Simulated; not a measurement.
# H₂Cl (doublet): wB97M-V, B2PLYP, RPA-PBE over a scan of the distance H1–H2 along a hydrogen transfer, cc-pVDZ

Aim: run H₂Cl (doublet) with these functionals over a scan of the distance H1–H2 along a hydrogen transfer, and hold them against the top wave-function level at the same points.

The runs use an electronic-structure code, Gaussian basis; cc-pVDZ, all electrons in the functionals, frozen cores in the correlation of double hybrids and RPA.

To be run: wB97M-V, B2PLYP, RPA-PBE, at 0.693 Å; 0.745 Å; 0.790 Å; 0.835 Å; 0.880 Å; 0.926 Å; 0.971 Å; 1.016 Å; 1.061 Å.

## (1) What is computed

The geometry derives from fragments relaxed apart (PBE0/def2-TZVP) and kept rigid, so it is no stationary point. A hydrogen atom is moved between rigid fragments.

3 atoms, charge 0, spin multiplicity 2.

Atoms are counted from 1 here; the program's logs count them from 0.

Bond lengths: H1–H2 0.745 Å.

No dispersion term is added; wB97M-V holds VV10 nonlocal correlation.

The geometry shown and the zero of energy belong to the point 0.745 Å. The yardstick, FCI, and other wave-function levels (R restricted, U unrestricted, valence and pair active spaces) come from earlier runs.

## (2) wB97M-V, 0.693 Å

Contents of in.yaml:

```yaml
crystal:
  periodic: [false, false, false]
  atoms:
    - {symbol: H, position_ang: [0.000000, 0.000000, -1.034667]}
    - {symbol: H, position_ang: [0.000000, 0.000000, -0.341667]}
    - {symbol: Cl, position_ang: [0.000000, 0.000000, 1.376333]}
basis:
  gaussian: {orbitals: cc-pVDZ}
magnetization: {spin_polarized: true, initial_magnetization: 1}
hamiltonian: {xc: {name: wB97M-V}}
output: {forces: true, orbitals: {seedname: orbitals}}
```

Run with:

```bash
dft run in.yaml --threads 1 --pin off --events-out ev --progress --plain --max-ram 5632MiB --backend cpu
```

What it wrote (excerpt; [...] marks lines left out):

```text
Functional definition: wB97M-V
  name "wB97M-V"
  cite "Mardirossian & Head-Gordon, J. Chem. Phys. 144, 214110 (2016) doi:10.1063/1.4952647"
  cite "Becke, J. Chem. Phys. 107, 8554 (1997) doi:10.1063/1.475007"
  cite "Vydrov & Van Voorhis, J. Chem. Phys. 133, 244103 (2010) doi:10.1063/1.3521275"
  # Of w^i u^j: cxij and so on, Table III.
[...]
  gx(w, u) = 1 - cx + cx01*u + cx10*w
  gss(w, u) = css00 + css04*u^4 + css10*w + css20*w^2 + css43*w^4*u^3
  gos(w, u) = cos00 + cos10*w + (cos20 + cos21*u)*w^2 + (cos60 + cos61*u)*w^6
[...]
      + integral(e_c_pw_mod_opposite_spin*gos(b97_w_opposite, b97_u_opposite)) + vv10(b, c)
280 factors; integrals over basis functions are off by at most 1.6e-3 eV
82 factors; integrals over basis functions are off by at most 3.9e-5 eV
[...]
mean field -12551.50818502 eV, -461.2594180816 hartree, gradient 2.6e-5 eV, S^2 0.753092; 1 other end points of the search recorded, 0 dependent functions left out
[...]
reference -12551.50820726 eV, -461.2594188991 hartree; 10, 9 occupied and 18, 19 virtual orbitals, 280 factors
Total energy: -12551.50820726 eV, -461.2594188991 hartree
Atom 0 at     0.000000     0.000000    -1.034667 Å, force     0.000000    -0.000000    -4.212858 eV/Å
Atom 1 at     0.000000     0.000000    -0.341667 Å, force    -0.000000     0.000000     3.344201 eV/Å
Atom 2 at     0.000000     0.000000     1.376333 Å, force     0.000000    -0.000000     0.868658 eV/Å
Dipole moment:    -0.000000     0.000000    -0.196877 e Å
```

Run time: 1.7 s. Hardware: 1 thread of AMD EPYC 7R13, shared host.

From the report: ⟨S²⟩ of the determinant 0.753 (pure doublet: 0.75).

## (3) wB97M-V, 0.745 Å

Contents of in.yaml:

```yaml
crystal:
  periodic: [false, false, false]
  atoms:
    - {symbol: H, position_ang: [0.000000, 0.000000, -1.052000]}
    - {symbol: H, position_ang: [0.000000, 0.000000, -0.307000]}
    - {symbol: Cl, position_ang: [0.000000, 0.000000, 1.359000]}
basis:
  gaussian: {orbitals: cc-pVDZ}
magnetization: {spin_polarized: true, initial_magnetization: 1}
hamiltonian: {xc: {name: wB97M-V}}
output: {orbitals: {seedname: orbitals}}
```

The command is unchanged.

What it wrote (excerpt; [...] marks lines left out):

```text
Functional definition: wB97M-V
  name "wB97M-V"
  cite "Mardirossian & Head-Gordon, J. Chem. Phys. 144, 214110 (2016) doi:10.1063/1.4952647"
  cite "Becke, J. Chem. Phys. 107, 8554 (1997) doi:10.1063/1.475007"
  cite "Vydrov & Van Voorhis, J. Chem. Phys. 133, 244103 (2010) doi:10.1063/1.3521275"
  # Of w^i u^j: cxij and so on, Table III.
[...]
  gx(w, u) = 1 - cx + cx01*u + cx10*w
[...]
280 factors; integrals over basis functions are off by at most 1.5e-3 eV
82 factors; integrals over basis functions are off by at most 3.8e-5 eV
[...]
mean field -12551.62791555 eV, -461.2638180976 hartree, gradient 1.8e-5 eV, S^2 0.754038; 1 other end points of the search recorded, 0 dependent functions left out
reference -12551.62793781 eV, -461.2638189156 hartree; 10, 9 occupied and 18, 19 virtual orbitals, 280 factors
Total energy: -12551.62793781 eV, -461.2638189156 hartree
```

Run time: 1.5 s. Hardware: 1 thread of AMD EPYC 7R13, shared host.

From the report: ⟨S²⟩ of the determinant 0.754 (pure doublet: 0.75).

## (4) wB97M-V, 0.790 Å

Contents of in.yaml:

```yaml
crystal:
  periodic: [false, false, false]
  atoms:
    - {symbol: H, position_ang: [0.000000, 0.000000, -1.067000]}
    - {symbol: H, position_ang: [0.000000, 0.000000, -0.277000]}
    - {symbol: Cl, position_ang: [0.000000, 0.000000, 1.344000]}
basis:
  gaussian: {orbitals: cc-pVDZ}
magnetization: {spin_polarized: true, initial_magnetization: 1}
hamiltonian: {xc: {name: wB97M-V}}
output: {forces: true, orbitals: {seedname: orbitals}}
```

Launched as before.

What it wrote:

```text
Functional definition: wB97M-V
  name "wB97M-V"
  cite "Mardirossian & Head-Gordon, J. Chem. Phys. 144, 214110 (2016) doi:10.1063/1.4952647"
  cite "Becke, J. Chem. Phys. 107, 8554 (1997) doi:10.1063/1.475007"
  cite "Vydrov & Van Voorhis, J. Chem. Phys. 133, 244103 (2010) doi:10.1063/1.3521275"
  # Of w^i u^j: cxij and so on, Table III.
  parameter omega = 0.3/bohr
  parameter cx = 0.15
  parameter cx01 = 1.007
  parameter cx10 = 0.259
  parameter css00 = 0.443
  parameter css04 = -1.437
  parameter css10 = -4.535
  parameter css20 = -3.390
  parameter css43 = 4.278
  parameter cos00 = 1.000
  parameter cos10 = 1.358
  parameter cos20 = 2.924
  parameter cos21 = -8.812
  parameter cos60 = -1.390
  parameter cos61 = 9.142
  parameter b = 6.0
  parameter c = 0.01
  gx(w, u) = 1 - cx + cx01*u + cx10*w
  gss(w, u) = css00 + css04*u^4 + css10*w + css20*w^2 + css43*w^4*u^3
  gos(w, u) = cos00 + cos10*w + (cos20 + cos21*u)*w^2 + (cos60 + cos61*u)*w^6
  exchange = spin_sum(e_x_unif_sr(omega)*gx(b97_w, b97_u_x)) + cx*exact_x_sr(omega) + exact_x_lr(omega)
  correlation = spin_sum(e_c_pw_mod_same_spin*gss(b97_w, b97_u_same))
      + integral(e_c_pw_mod_opposite_spin*gos(b97_w_opposite, b97_u_opposite)) + vv10(b, c)
280 factors; integrals over basis functions are off by at most 1.5e-3 eV
82 factors; integrals over basis functions are off by at most 3.8e-5 eV
mean field evaluation 1: about -12551.4021 eV, gradient 5.1e0 eV
mean field evaluation 2: about -12551.5931 eV, gradient 2.6e0 eV
mean field evaluation 4: about -12551.6304 eV, gradient 5.2e-1 eV
mean field evaluation 8: about -12551.6664 eV, gradient 3.6e-2 eV
mean field evaluation 16: about -12551.6665 eV, gradient 2.1e-5 eV
mean field -12551.66648268 eV, -461.2652354133 hartree, gradient 2.1e-5 eV, S^2 0.755021; 1 other end points of the search recorded, 0 dependent functions left out
the calculation of the forces begins
reference -12551.66650495 eV, -461.2652362317 hartree; 10, 9 occupied and 18, 19 virtual orbitals, 280 factors
Total energy: -12551.66650495 eV, -461.2652362317 hartree
Atom 0 at     0.000000     0.000000    -1.067000 Å, force     0.000000    -0.000000    -1.069705 eV/Å
Atom 1 at     0.000000     0.000000    -0.277000 Å, force    -0.000000     0.000000     0.389413 eV/Å
Atom 2 at     0.000000     0.000000     1.344000 Å, force     0.000000    -0.000000     0.680292 eV/Å
Dipole moment:    -0.000000    -0.000000    -0.247193 e Å
```

It took 1.6 s on 1 thread of AMD EPYC 7R13, shared host.

From the report: ⟨S²⟩ of the determinant 0.755 (pure doublet: 0.75).

From 0.745 Å: -38.6 meV.

## (5) wB97M-V, 0.835 Å

Contents of in.yaml:

```yaml
crystal:
  periodic: [false, false, false]
  atoms:
    - {symbol: H, position_ang: [0.000000, 0.000000, -1.082000]}
    - {symbol: H, position_ang: [0.000000, 0.000000, -0.247000]}
    - {symbol: Cl, position_ang: [0.000000, 0.000000, 1.329000]}
basis:
  gaussian: {orbitals: cc-pVDZ}
magnetization: {spin_polarized: true, initial_magnetization: 1}
hamiltonian: {xc: {name: wB97M-V}}
output: {orbitals: {seedname: orbitals}}
```

Launched as before.

What it wrote (excerpt; [...] marks lines left out):

```text
Functional definition: wB97M-V
  name "wB97M-V"
  cite "Mardirossian & Head-Gordon, J. Chem. Phys. 144, 214110 (2016) doi:10.1063/1.4952647"
  cite "Becke, J. Chem. Phys. 107, 8554 (1997) doi:10.1063/1.475007"
  cite "Vydrov & Van Voorhis, J. Chem. Phys. 133, 244103 (2010) doi:10.1063/1.3521275"
  # Of w^i u^j: cxij and so on, Table III.
[...]
  gx(w, u) = 1 - cx + cx01*u + cx10*w
[...]
280 factors; integrals over basis functions are off by at most 1.3e-3 eV
82 factors; integrals over basis functions are off by at most 3.7e-5 eV
[...]
mean field -12551.66989785 eV, -461.2653609187 hartree, gradient 2.3e-5 eV, S^2 0.756001; 1 other end points of the search recorded, 0 dependent functions left out
reference -12551.66992014 eV, -461.2653617378 hartree; 10, 9 occupied and 18, 19 virtual orbitals, 280 factors
Total energy: -12551.66992014 eV, -461.2653617378 hartree
```

It took 2.1 s on 1 thread of AMD EPYC 7R13, shared host.

From the report: ⟨S²⟩ of the determinant 0.756 (pure doublet: 0.75).

From 0.745 Å: -42.0 meV.

## (6) wB97M-V, 0.880 Å

Contents of in.yaml:

```yaml
crystal:
  periodic: [false, false, false]
  atoms:
    - {symbol: H, position_ang: [0.000000, 0.000000, -1.097000]}
    - {symbol: H, position_ang: [0.000000, 0.000000, -0.217000]}
    - {symbol: Cl, position_ang: [0.000000, 0.000000, 1.314000]}
basis:
  gaussian: {orbitals: cc-pVDZ}
magnetization: {spin_polarized: true, initial_magnetization: 1}
hamiltonian: {xc: {name: wB97M-V}}
output: {orbitals: {seedname: orbitals}}
```

Launched as before.

What it wrote (excerpt; [...] marks lines left out):

```text
Functional definition: wB97M-V
  name "wB97M-V"
  cite "Mardirossian & Head-Gordon, J. Chem. Phys. 144, 214110 (2016) doi:10.1063/1.4952647"
  cite "Becke, J. Chem. Phys. 107, 8554 (1997) doi:10.1063/1.475007"
  cite "Vydrov & Van Voorhis, J. Chem. Phys. 133, 244103 (2010) doi:10.1063/1.3521275"
  # Of w^i u^j: cxij and so on, Table III.
[...]
  gx(w, u) = 1 - cx + cx01*u + cx10*w
[...]
280 factors; integrals over basis functions are off by at most 1.5e-3 eV
82 factors; integrals over basis functions are off by at most 3.7e-5 eV
[...]
mean field -12551.65618452 eV, -461.2648569630 hartree, gradient 2.4e-5 eV, S^2 0.756740; 1 other end points of the search recorded, 0 dependent functions left out
reference -12551.65620684 eV, -461.2648577832 hartree; 10, 9 occupied and 18, 19 virtual orbitals, 280 factors
Total energy: -12551.65620684 eV, -461.2648577832 hartree
```

It took 1.6 s on 1 thread of AMD EPYC 7R13, shared host.

From the report: ⟨S²⟩ of the determinant 0.757 (pure doublet: 0.75).

From 0.745 Å: -28.3 meV.

## (7) wB97M-V, 0.926 Å

Contents of in.yaml:

```yaml
crystal:
  periodic: [false, false, false]
  atoms:
    - {symbol: H, position_ang: [0.000000, 0.000000, -1.112333]}
    - {symbol: H, position_ang: [0.000000, 0.000000, -0.186333]}
    - {symbol: Cl, position_ang: [0.000000, 0.000000, 1.298667]}
basis:
  gaussian: {orbitals: cc-pVDZ}
magnetization: {spin_polarized: true, initial_magnetization: 1}
hamiltonian: {xc: {name: wB97M-V}}
output: {forces: true, orbitals: {seedname: orbitals}}
```

Same command.

What it wrote:

```text
Functional definition: wB97M-V
  name "wB97M-V"
  cite "Mardirossian & Head-Gordon, J. Chem. Phys. 144, 214110 (2016) doi:10.1063/1.4952647"
  cite "Becke, J. Chem. Phys. 107, 8554 (1997) doi:10.1063/1.475007"
  cite "Vydrov & Van Voorhis, J. Chem. Phys. 133, 244103 (2010) doi:10.1063/1.3521275"
  # Of w^i u^j: cxij and so on, Table III.
  parameter omega = 0.3/bohr
  parameter cx = 0.15
  parameter cx01 = 1.007
  parameter cx10 = 0.259
  parameter css00 = 0.443
  parameter css04 = -1.437
  parameter css10 = -4.535
  parameter css20 = -3.390
  parameter css43 = 4.278
  parameter cos00 = 1.000
  parameter cos10 = 1.358
  parameter cos20 = 2.924
  parameter cos21 = -8.812
  parameter cos60 = -1.390
  parameter cos61 = 9.142
  parameter b = 6.0
  parameter c = 0.01
  gx(w, u) = 1 - cx + cx01*u + cx10*w
  gss(w, u) = css00 + css04*u^4 + css10*w + css20*w^2 + css43*w^4*u^3
  gos(w, u) = cos00 + cos10*w + (cos20 + cos21*u)*w^2 + (cos60 + cos61*u)*w^6
  exchange = spin_sum(e_x_unif_sr(omega)*gx(b97_w, b97_u_x)) + cx*exact_x_sr(omega) + exact_x_lr(omega)
  correlation = spin_sum(e_c_pw_mod_same_spin*gss(b97_w, b97_u_same))
      + integral(e_c_pw_mod_opposite_spin*gos(b97_w_opposite, b97_u_opposite)) + vv10(b, c)
282 factors; integrals over basis functions are off by at most 1.0e-3 eV
81 factors; integrals over basis functions are off by at most 3.6e-5 eV
mean field evaluation 1: about -12551.2855 eV, gradient 6.3e0 eV
mean field evaluation 2: about -12551.5356 eV, gradient 3.5e0 eV
mean field evaluation 4: about -12551.6042 eV, gradient 5.8e-1 eV
mean field evaluation 8: about -12551.6372 eV, gradient 4.0e-2 eV
mean field evaluation 16: about -12551.6372 eV, gradient 2.1e-5 eV
mean field -12551.63724051 eV, -461.2641607835 hartree, gradient 2.1e-5 eV, S^2 0.757001; 0 other end points of the search recorded, 0 dependent functions left out
the calculation of the forces begins
reference -12551.63726286 eV, -461.2641616048 hartree; 10, 9 occupied and 18, 19 virtual orbitals, 282 factors
Total energy: -12551.63726286 eV, -461.2641616048 hartree
Atom 0 at     0.000000     0.000000    -1.112333 Å, force     0.000000    -0.000000     0.048369 eV/Å
Atom 1 at     0.000000     0.000000    -0.186333 Å, force    -0.000000     0.000000    -0.407170 eV/Å
Atom 2 at     0.000000     0.000000     1.298667 Å, force     0.000000    -0.000000     0.358802 eV/Å
Dipole moment:     0.000000    -0.000000    -0.304553 e Å
```

Wall time 1.6 s (1 thread of AMD EPYC 7R13, shared host).

From the report: ⟨S²⟩ of the determinant 0.757 (pure doublet: 0.75).

From 0.745 Å: -9.3 meV.

## (8) wB97M-V, 0.971 Å

Contents of in.yaml:

```yaml
crystal:
  periodic: [false, false, false]
  atoms:
    - {symbol: H, position_ang: [0.000000, 0.000000, -1.127333]}
    - {symbol: H, position_ang: [0.000000, 0.000000, -0.156333]}
    - {symbol: Cl, position_ang: [0.000000, 0.000000, 1.283667]}
basis:
  gaussian: {orbitals: cc-pVDZ}
magnetization: {spin_polarized: true, initial_magnetization: 1}
hamiltonian: {xc: {name: wB97M-V}}
output: {orbitals: {seedname: orbitals}}
```

Launched as before.

What it wrote (excerpt; [...] marks lines left out):

```text
Functional definition: wB97M-V
  name "wB97M-V"
  cite "Mardirossian & Head-Gordon, J. Chem. Phys. 144, 214110 (2016) doi:10.1063/1.4952647"
  cite "Becke, J. Chem. Phys. 107, 8554 (1997) doi:10.1063/1.475007"
  cite "Vydrov & Van Voorhis, J. Chem. Phys. 133, 244103 (2010) doi:10.1063/1.3521275"
  # Of w^i u^j: cxij and so on, Table III.
[...]
  gx(w, u) = 1 - cx + cx01*u + cx10*w
[...]
282 factors; integrals over basis functions are off by at most 1.1e-3 eV
81 factors; integrals over basis functions are off by at most 3.5e-5 eV
[...]
mean field -12551.62005382 eV, -461.2635291841 hartree, gradient 1.9e-5 eV, S^2 0.756659; 0 other end points of the search recorded, 0 dependent functions left out
reference -12551.62007618 eV, -461.2635300060 hartree; 10, 9 occupied and 18, 19 virtual orbitals, 282 factors
Total energy: -12551.62007618 eV, -461.2635300060 hartree
```

It took 1.6 s on 1 thread of AMD EPYC 7R13, shared host.

From the report: ⟨S²⟩ of the determinant 0.757 (pure doublet: 0.75).

From 0.745 Å: +7.9 meV.

## (9) wB97M-V, 1.016 Å

Contents of in.yaml:

```yaml
crystal:
  periodic: [false, false, false]
  atoms:
    - {symbol: H, position_ang: [0.000000, 0.000000, -1.142333]}
    - {symbol: H, position_ang: [0.000000, 0.000000, -0.126333]}
    - {symbol: Cl, position_ang: [0.000000, 0.000000, 1.268667]}
basis:
  gaussian: {orbitals: cc-pVDZ}
magnetization: {spin_polarized: true, initial_magnetization: 1}
hamiltonian: {xc: {name: wB97M-V}}
output: {forces: true, orbitals: {seedname: orbitals}}
```

Launched as before.

What it wrote:

```text
Functional definition: wB97M-V
  name "wB97M-V"
  cite "Mardirossian & Head-Gordon, J. Chem. Phys. 144, 214110 (2016) doi:10.1063/1.4952647"
  cite "Becke, J. Chem. Phys. 107, 8554 (1997) doi:10.1063/1.475007"
  cite "Vydrov & Van Voorhis, J. Chem. Phys. 133, 244103 (2010) doi:10.1063/1.3521275"
  # Of w^i u^j: cxij and so on, Table III.
  parameter omega = 0.3/bohr
  parameter cx = 0.15
  parameter cx01 = 1.007
  parameter cx10 = 0.259
  parameter css00 = 0.443
  parameter css04 = -1.437
  parameter css10 = -4.535
  parameter css20 = -3.390
  parameter css43 = 4.278
  parameter cos00 = 1.000
  parameter cos10 = 1.358
  parameter cos20 = 2.924
  parameter cos21 = -8.812
  parameter cos60 = -1.390
  parameter cos61 = 9.142
  parameter b = 6.0
  parameter c = 0.01
  gx(w, u) = 1 - cx + cx01*u + cx10*w
  gss(w, u) = css00 + css04*u^4 + css10*w + css20*w^2 + css43*w^4*u^3
  gos(w, u) = cos00 + cos10*w + (cos20 + cos21*u)*w^2 + (cos60 + cos61*u)*w^6
  exchange = spin_sum(e_x_unif_sr(omega)*gx(b97_w, b97_u_x)) + cx*exact_x_sr(omega) + exact_x_lr(omega)
  correlation = spin_sum(e_c_pw_mod_same_spin*gss(b97_w, b97_u_same))
      + integral(e_c_pw_mod_opposite_spin*gos(b97_w_opposite, b97_u_opposite)) + vv10(b, c)
282 factors; integrals over basis functions are off by at most 1.3e-3 eV
81 factors; integrals over basis functions are off by at most 3.4e-5 eV
mean field evaluation 1: about -12551.1920 eV, gradient 6.8e0 eV
mean field evaluation 2: about -12551.4853 eV, gradient 3.8e0 eV
mean field evaluation 4: about -12551.5746 eV, gradient 2.1e-1 eV
mean field evaluation 8: about -12551.6036 eV, gradient 4.4e-2 eV
mean field evaluation 16: about -12551.6036 eV, gradient 1.6e-5 eV
mean field -12551.60361288 eV, -461.2629249909 hartree, gradient 1.6e-5 eV, S^2 0.755810; 0 other end points of the search recorded, 0 dependent functions left out
the calculation of the forces begins
reference -12551.60363524 eV, -461.2629258125 hartree; 10, 9 occupied and 18, 19 virtual orbitals, 282 factors
Total energy: -12551.60363524 eV, -461.2629258125 hartree
Atom 0 at     0.000000     0.000000    -1.142333 Å, force     0.000000    -0.000000    -0.220144 eV/Å
Atom 1 at     0.000000     0.000000    -0.126333 Å, force    -0.000000     0.000000    -0.398131 eV/Å
Atom 2 at     0.000000     0.000000     1.268667 Å, force     0.000000    -0.000000     0.618275 eV/Å
Dipole moment:    -0.000000    -0.000000    -0.319998 e Å
```

It took 1.5 s on 1 thread of AMD EPYC 7R13, shared host.

From the report: ⟨S²⟩ of the determinant 0.756 (pure doublet: 0.75).

From 0.745 Å: +24.3 meV.

[end of part 1 of 3]
